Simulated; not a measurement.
# AlH4 (doublet): PBE, r2SCAN, PBE0, B3LYP, BHLYP over vertical spin and charge gaps and displaced geometries, 6-31G

Aim: run AlH4 (doublet) with these functionals over vertical spin and charge gaps and displaced geometries, and hold them against the top wave-function level at the same points.

Method: 6-31G, all electrons in the functionals; program: unnamed code, Gaussian basis.

Plan: PBE, r2SCAN, PBE0, B3LYP, BHLYP, at charge 0, doublet; charge 0, quartet; charge 1, singlet; charge 1, triplet; displaced geometry v1; displaced geometry v2 (not every functional at every point).

30 further runs of the same task are left out: 12 for a known fault of the program, 6 that didn't finish, 12 set aside as unsound or not needed.

**1. The system**

The geometry is a PBE0/def2-TZVP stationary point (not a proven minimum).

5 atoms, charge 0, spin multiplicity 2.

Atoms are counted from 1 here; the program's logs count them from 0.

Bond lengths: Al1–H4 1.595 Å, Al1–H5 1.595 Å, H2–H3 0.766 Å. Angles: H4–Al1–H5 120.0°.

No dispersion term is added. B3LYP takes the VWN-RPA correlation.

The geometry shown and the zero of energy belong to the point charge 0, doublet. The yardstick, FCI, and other wave-function levels (R restricted, U unrestricted, valence and pair active spaces) come from earlier runs.

**2. PBE, charge 0, doublet**

The input, in.yaml:

```yaml
crystal:
  periodic: [false, false, false]
  atoms:
    - {symbol: Al, position_ang: [-0.059867, 0.000147, -0.132768]}
    - {symbol: H, position_ang: [0.448722, 0.001802, 1.985772]}
    - {symbol: H, position_ang: [-0.317066, -0.008906, 1.956389]}
    - {symbol: H, position_ang: [0.733301, 1.383310, -0.188797]}
    - {symbol: H, position_ang: [0.737612, -1.380129, -0.199290]}
basis:
  gaussian: {orbitals: 6-31G}
magnetization: {spin_polarized: true, initial_magnetization: 1}
hamiltonian: {xc: {name: PBE}}
output: {orbitals: {seedname: orbitals}}
```

Started as:

```sh
$ dft run in.yaml --threads 1 --pin off --events-out ev --progress --plain --max-ram 2393MiB
```

Log, shortened:

```text
Functional definition: PBE
  name "PBE"
  cite "Perdew, Burke & Ernzerhof, Phys. Rev. Lett. 77, 3865 (1996) doi:10.1103/PhysRevLett.77.3865"
  parent pbe
[...]
266 factors; integrals over basis functions are off by at most 1.1e-3 eV
[...]
mean field -6654.43791255 eV, -244.5460827462 hartree, gradient 6.5e-5 eV, S^2 0.750641; 0 other end points of the search recorded, 0 dependent functions left out
reference -6654.43795623 eV, -244.5460843515 hartree; 9, 8 occupied and 12, 13 virtual orbitals, 266 factors
Total energy: -6654.43795623 eV, -244.5460843515 hartree
```

It took 0.39 s on 1 thread of Intel Xeon Platinum 8488C, shared host.

From the report: ⟨S²⟩ of the determinant 0.751 (pure doublet: 0.75).

**3. PBE, charge 0, quartet**

Changes to in.yaml since step 2:

```diff
@@ -10,3 +10,3 @@
   gaussian: {orbitals: 6-31G}
-magnetization: {spin_polarized: true, initial_magnetization: 1}
+magnetization: {spin_polarized: true, initial_magnetization: 3}
 hamiltonian: {xc: {name: PBE}}
```

The command is unchanged.

Log, shortened:

```text
Functional definition: PBE
  name "PBE"
  cite "Perdew, Burke & Ernzerhof, Phys. Rev. Lett. 77, 3865 (1996) doi:10.1103/PhysRevLett.77.3865"
  parent pbe
[...]
266 factors; integrals over basis functions are off by at most 1.1e-3 eV
[...]
mean field -6648.89900172 eV, -244.3425315277 hartree, gradient 5.2e-5 eV, S^2 3.755119; 0 other end points of the search recorded, 0 dependent functions left out
reference -6648.89905031 eV, -244.3425333133 hartree; 10, 7 occupied and 11, 14 virtual orbitals, 266 factors
Total energy: -6648.89905031 eV, -244.3425333133 hartree
```

Wall time 0.42 s (1 thread of Intel Xeon Platinum 8488C, shared host).

From the report: ⟨S²⟩ of the determinant 3.755 (pure quartet: 3.75).

From charge 0, doublet: +5.539 eV.

**4. PBE, charge 1, singlet**

Changes to in.yaml since step 3:

```diff
@@ -10,3 +10,3 @@
   gaussian: {orbitals: 6-31G}
-magnetization: {spin_polarized: true, initial_magnetization: 3}
+total_charge: 1
 hamiltonian: {xc: {name: PBE}}
```

Same command.

Log, shortened:

```text
Functional definition: PBE
  name "PBE"
  cite "Perdew, Burke & Ernzerhof, Phys. Rev. Lett. 77, 3865 (1996) doi:10.1103/PhysRevLett.77.3865"
  parent pbe
[...]
266 factors; integrals over basis functions are off by at most 1.1e-3 eV
[...]
mean field -6646.67154084 eV, -244.2606738503 hartree, gradient 6.1e-6 eV, S^2 0.000000; 0 other end points of the search recorded, 0 dependent functions left out
reference -6646.67157306 eV, -244.2606750340 hartree; 8, 8 occupied and 13, 13 virtual orbitals, 266 factors
Total energy: -6646.67157306 eV, -244.2606750340 hartree
```

Wall time 0.27 s (1 thread of Intel Xeon Platinum 8488C, shared host).

From charge 0, doublet: +7.766 eV.

**5. PBE, charge 1, triplet**

Changes to in.yaml since step 4:

```diff
@@ -11,2 +11,3 @@
 total_charge: 1
+magnetization: {spin_polarized: true, initial_magnetization: 2}
 hamiltonian: {xc: {name: PBE}}
```

Same command.

Log, shortened:

```text
Functional definition: PBE
  name "PBE"
  cite "Perdew, Burke & Ernzerhof, Phys. Rev. Lett. 77, 3865 (1996) doi:10.1103/PhysRevLett.77.3865"
  parent pbe
[...]
266 factors; integrals over basis functions are off by at most 1.1e-3 eV
[...]
mean field -6643.67035685 eV, -244.1503823728 hartree, gradient 3.3e-5 eV, S^2 2.009607; 0 other end points of the search recorded, 0 dependent functions left out
reference -6643.67039589 eV, -244.1503838075 hartree; 9, 7 occupied and 12, 14 virtual orbitals, 266 factors
Total energy: -6643.67039589 eV, -244.1503838075 hartree
```

Wall time 0.42 s (1 thread of Intel Xeon Platinum 8488C, shared host).

From the report: ⟨S²⟩ of the determinant 2.010 (pure triplet: 2.00).

From charge 0, doublet: +10.768 eV.

**6. PBE, displaced geometry v1**

The input, in.yaml:

```yaml
crystal:
  periodic: [false, false, false]
  atoms:
    - {symbol: Al, position_ang: [-0.056377, 0.000020, -0.127427]}
    - {symbol: H, position_ang: [0.451379, -0.014468, 1.979960]}
    - {symbol: H, position_ang: [-0.266445, 0.034134, 1.907963]}
    - {symbol: H, position_ang: [0.681145, 1.363536, -0.207420]}
    - {symbol: H, position_ang: [0.643072, -1.383724, -0.269403]}
basis:
  gaussian: {orbitals: 6-31G}
magnetization: {spin_polarized: true, initial_magnetization: 1}
hamiltonian: {xc: {name: PBE}}
output: {orbitals: {seedname: orbitals}}
```

Launched as before.

Log, shortened:

```text
Functional definition: PBE
  name "PBE"
  cite "Perdew, Burke & Ernzerhof, Phys. Rev. Lett. 77, 3865 (1996) doi:10.1103/PhysRevLett.77.3865"
  parent pbe
[...]
266 factors; integrals over basis functions are off by at most 1.2e-3 eV
[...]
mean field -6654.32891389 eV, -244.5420771195 hartree, gradient 1.6e-5 eV, S^2 0.750655; 0 other end points of the search recorded, 0 dependent functions left out
reference -6654.32895809 eV, -244.5420787435 hartree; 9, 8 occupied and 12, 13 virtual orbitals, 266 factors
Total energy: -6654.32895809 eV, -244.5420787435 hartree
```

It took 0.39 s on 1 thread of Intel Xeon Platinum 8488C, shared host.

From the report: ⟨S²⟩ of the determinant 0.751 (pure doublet: 0.75).

From charge 0, doublet: +0.109 eV.

**7. PBE, displaced geometry v2**

The input, in.yaml:

```yaml
crystal:
  periodic: [false, false, false]
  atoms:
    - {symbol: Al, position_ang: [-0.047956, 0.006434, -0.131318]}
    - {symbol: H, position_ang: [0.295759, 0.016463, 1.998816]}
    - {symbol: H, position_ang: [-0.393409, -0.026669, 1.961252]}
    - {symbol: H, position_ang: [0.740067, 1.310277, -0.165719]}
    - {symbol: H, position_ang: [0.641319, -1.472295, -0.279096]}
basis:
  gaussian: {orbitals: 6-31G}
magnetization: {spin_polarized: true, initial_magnetization: 1}
hamiltonian: {xc: {name: PBE}}
output: {orbitals: {seedname: orbitals}}
```

Launched as before.

Log, shortened:

```text
Functional definition: PBE
  name "PBE"
  cite "Perdew, Burke & Ernzerhof, Phys. Rev. Lett. 77, 3865 (1996) doi:10.1103/PhysRevLett.77.3865"
  parent pbe
[...]
266 factors; integrals over basis functions are off by at most 1.2e-3 eV
[...]
mean field -6654.25411026 eV, -244.5393281365 hartree, gradient 8.3e-5 eV, S^2 0.750604; 0 other end points of the search recorded, 0 dependent functions left out
reference -6654.25415427 eV, -244.5393297541 hartree; 9, 8 occupied and 12, 13 virtual orbitals, 266 factors
Total energy: -6654.25415427 eV, -244.5393297541 hartree
```

Run time: 0.39 s. Hardware: 1 thread of Intel Xeon Platinum 8488C, shared host.

From the report: ⟨S²⟩ of the determinant 0.751 (pure doublet: 0.75).

From charge 0, doublet: +0.184 eV.

**8. r2SCAN, charge 0, doublet**

The input, in.yaml:

```yaml
crystal:
  periodic: [false, false, false]
  atoms:
    - {symbol: Al, position_ang: [-0.059867, 0.000147, -0.132768]}
    - {symbol: H, position_ang: [0.448722, 0.001802, 1.985772]}
    - {symbol: H, position_ang: [-0.317066, -0.008906, 1.956389]}
    - {symbol: H, position_ang: [0.733301, 1.383310, -0.188797]}
    - {symbol: H, position_ang: [0.737612, -1.380129, -0.199290]}
basis:
  gaussian: {orbitals: 6-31G}
magnetization: {spin_polarized: true, initial_magnetization: 1}
hamiltonian: {xc: {name: r2SCAN}}
output: {forces: true}
```

The command is unchanged.

Log:

```text
Functional definition: r2SCAN
  name "r2SCAN"
  cite "Furness, Kaplan, Ning, Perdew & Sun, J. Phys. Chem. Lett. 11, 8208 (2020) doi:10.1021/acs.jpclett.0c02405"
  cite "Furness, Kaplan, Ning, Perdew & Sun, J. Phys. Chem. Lett. 11, 9248 (2020) doi:10.1021/acs.jpclett.0c03077"
  parent r2scan
  parameter k0 = 0.174
  parameter k1 = 0.065
  parameter a1 = 4.9479
  exchange = r2scan_x(k0 = k0, k1 = k1, a1 = a1)
  correlation = r2scan_c
266 factors; integrals over basis functions are off by at most 1.1e-3 eV
mean field evaluation 1: about -6657.2539 eV, gradient 6.5e0 eV
mean field evaluation 2: about -6657.5319 eV, gradient 3.4e0 eV
mean field evaluation 4: about -6657.6550 eV, gradient 7.8e-2 eV
mean field evaluation 8: about -6657.6483 eV, gradient 7.1e-3 eV
mean field -6657.64832032 eV, -244.6640630556 hartree, gradient 7.8e-5 eV, S^2 0.751232; 0 other end points of the search recorded, 0 dependent functions left out
the calculation of the forces begins
reference -6657.64833656 eV, -244.6640636524 hartree; 9, 8 occupied and 12, 13 virtual orbitals, 266 factors
Total energy: -6657.64833656 eV, -244.6640636524 hartree
Atom 0 at    -0.059867     0.000147    -0.132768 Å, force    -0.297604    -0.000294    -0.237609 eV/Å
Atom 1 at     0.448722     0.001802     1.985772 Å, force    -0.184043    -0.004205     0.174429 eV/Å
Atom 2 at    -0.317066    -0.008906     1.956389 Å, force     0.216203     0.003287     0.088791 eV/Å
Atom 3 at     0.733301     1.383310    -0.188797 Å, force     0.132333     0.217436    -0.012547 eV/Å
Atom 4 at     0.737612    -1.380129    -0.199290 Å, force     0.133111    -0.216224    -0.013064 eV/Å
Dipole moment:    -0.100406    -0.000630     0.217281 e Å
```

It took 1.1 s on 1 thread of Intel Xeon Platinum 8488C, shared host.

From the report: ⟨S²⟩ of the determinant 0.751 (pure doublet: 0.75).

**9. r2SCAN, charge 0, quartet**

Changes to in.yaml since step 8:

```diff
@@ -10,3 +10,3 @@
   gaussian: {orbitals: 6-31G}
-magnetization: {spin_polarized: true, initial_magnetization: 1}
+magnetization: {spin_polarized: true, initial_magnetization: 3}
 hamiltonian: {xc: {name: r2SCAN}}
```

Same command.

Log:

```text
Functional definition: r2SCAN
  name "r2SCAN"
  cite "Furness, Kaplan, Ning, Perdew & Sun, J. Phys. Chem. Lett. 11, 8208 (2020) doi:10.1021/acs.jpclett.0c02405"
  cite "Furness, Kaplan, Ning, Perdew & Sun, J. Phys. Chem. Lett. 11, 9248 (2020) doi:10.1021/acs.jpclett.0c03077"
  parent r2scan
  parameter k0 = 0.174
  parameter k1 = 0.065
  parameter a1 = 4.9479
  exchange = r2scan_x(k0 = k0, k1 = k1, a1 = a1)
  correlation = r2scan_c
266 factors; integrals over basis functions are off by at most 1.1e-3 eV
mean field evaluation 1: about -6651.8682 eV, gradient 3.7e0 eV
mean field evaluation 2: about -6652.0457 eV, gradient 1.3e0 eV
mean field evaluation 4: about -6652.0676 eV, gradient 1.6e-1 eV
mean field evaluation 8: about -6652.0624 eV, gradient 5.4e-3 eV
mean field evaluation 16: about -6650.1932 eV, gradient 3.4e0 eV
mean field -6652.06235322 eV, -244.4587825510 hartree, gradient 1.9e-5 eV, S^2 3.761380; 0 other end points of the search recorded, 0 dependent functions left out
the calculation of the forces begins
reference -6652.06237167 eV, -244.4587832290 hartree; 10, 7 occupied and 11, 14 virtual orbitals, 266 factors
Total energy: -6652.06237167 eV, -244.4587832290 hartree
Atom 0 at    -0.059867     0.000147    -0.132768 Å, force    -3.523440    -0.006584    -2.693191 eV/Å
Atom 1 at     0.448722     0.001802     1.985772 Å, force    -0.107468    -0.009834     1.513341 eV/Å
Atom 2 at    -0.317066    -0.008906     1.956389 Å, force     0.780388     0.012356     0.456062 eV/Å
Atom 3 at     0.733301     1.383310    -0.188797 Å, force     1.423034     1.006209     0.367629 eV/Å
Atom 4 at     0.737612    -1.380129    -0.199290 Å, force     1.427485    -1.002147     0.356159 eV/Å
Dipole moment:     0.252796    -0.001019     0.515578 e Å
```

Wall time 0.99 s (1 thread of Intel Xeon Platinum 8488C, shared host).

From the report: ⟨S²⟩ of the determinant 3.761 (pure quartet: 3.75).

From charge 0, doublet: +5.586 eV.

**10. r2SCAN, charge 1, singlet**

Changes to in.yaml since step 9:

```diff
@@ -10,4 +10,3 @@
   gaussian: {orbitals: 6-31G}
-magnetization: {spin_polarized: true, initial_magnetization: 3}
+total_charge: 1
 hamiltonian: {xc: {name: r2SCAN}}
-output: {forces: true}
```

Launched as before.

Log, shortened:

```text
Functional definition: r2SCAN
  name "r2SCAN"
  cite "Furness, Kaplan, Ning, Perdew & Sun, J. Phys. Chem. Lett. 11, 8208 (2020) doi:10.1021/acs.jpclett.0c02405"
  cite "Furness, Kaplan, Ning, Perdew & Sun, J. Phys. Chem. Lett. 11, 9248 (2020) doi:10.1021/acs.jpclett.0c03077"
  parent r2scan
[...]
266 factors; integrals over basis functions are off by at most 1.1e-3 eV
[...]
mean field -6649.73971918 eV, -244.3734273243 hartree, gradient 4.1e-5 eV, S^2 0.000000; 0 other end points of the search recorded, 0 dependent functions left out
reference -6649.73972852 eV, -244.3734276678 hartree; 8, 8 occupied and 13, 13 virtual orbitals, 266 factors
Total energy: -6649.73972852 eV, -244.3734276678 hartree
```

Run time: 0.48 s. Hardware: 1 thread of Intel Xeon Platinum 8488C, shared host.

From charge 0, doublet: +7.909 eV.

**11. r2SCAN, charge 1, triplet**

Changes to in.yaml since step 10:

```diff
@@ -11,2 +11,3 @@
 total_charge: 1
+magnetization: {spin_polarized: true, initial_magnetization: 2}
 hamiltonian: {xc: {name: r2SCAN}}
```

Same command.

Log, shortened:

```text
Functional definition: r2SCAN
  name "r2SCAN"
  cite "Furness, Kaplan, Ning, Perdew & Sun, J. Phys. Chem. Lett. 11, 8208 (2020) doi:10.1021/acs.jpclett.0c02405"
  cite "Furness, Kaplan, Ning, Perdew & Sun, J. Phys. Chem. Lett. 11, 9248 (2020) doi:10.1021/acs.jpclett.0c03077"
  parent r2scan
[...]
266 factors; integrals over basis functions are off by at most 1.1e-3 eV
[...]
mean field -6646.82376116 eV, -244.2662678438 hartree, gradient 1.1e-5 eV, S^2 2.021024; 0 other end points of the search recorded, 0 dependent functions left out
reference -6646.82377596 eV, -244.2662683876 hartree; 9, 7 occupied and 12, 14 virtual orbitals, 266 factors
Total energy: -6646.82377596 eV, -244.2662683876 hartree
```

Run time: 0.93 s. Hardware: 1 thread of Intel Xeon Platinum 8488C, shared host.

From the report: ⟨S²⟩ of the determinant 2.021 (pure triplet: 2.00).

From charge 0, doublet: +10.825 eV.

[end of part 1 of 3]
